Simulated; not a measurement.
For rock-salt AgCl, revPBE (plane waves, PAW) gives:

| Property | Value |
|---|---|
| lattice constant a | 5.722 Å |
| bulk modulus | 32.5 GPa |
| cohesive energy | 2.11 eV/atom |

### Question
What does Hartree–Fock (plane waves, PAW) give for the same quantities?

### Answer

- lattice constant a: 5.971 Å (rises by 4.4 %)
- bulk modulus: 25.0 GPa (decreases by 23 %)
- cohesive energy: 1.84 eV/atom (drops by 0.27 eV/atom)

For comparison: lattice constant a 5.546 Å (measured, temperature not stated, no zero-point or thermal correction, our sources range from 5.510 to 5.550; as tabulated in Jana et al. (2018), arXiv:1803.03840); bulk modulus 44 GPa (measured, temperature not stated, not corrected to a static lattice, our sources range from 44.0 to 53.5; as tabulated in Toher et al. (2017), arXiv:1611.05714); cohesive energy 2.78 ± 0.03 eV/atom (worked out here from tabulated enthalpies at 298 K, copied from a table, unchecked, brought to a static lattice with a Debye model, atoms in their spin–orbit ground levels; inputs from the CRC Handbook).

Changes are worked out from the printed values.

Unless a cell is named, each level is at its own relaxed cell (revPBE 23.42, Hartree–Fock 26.61 Å³/atom).

Caveats: Hartree–Fock's cell is over a tenth larger in volume than the measured one, since the method leaves out electron correlation, dispersion included. The program's density-functional and Hartree–Fock values are scalar-relativistic unless marked +SOC, with PAW data made under PBE.
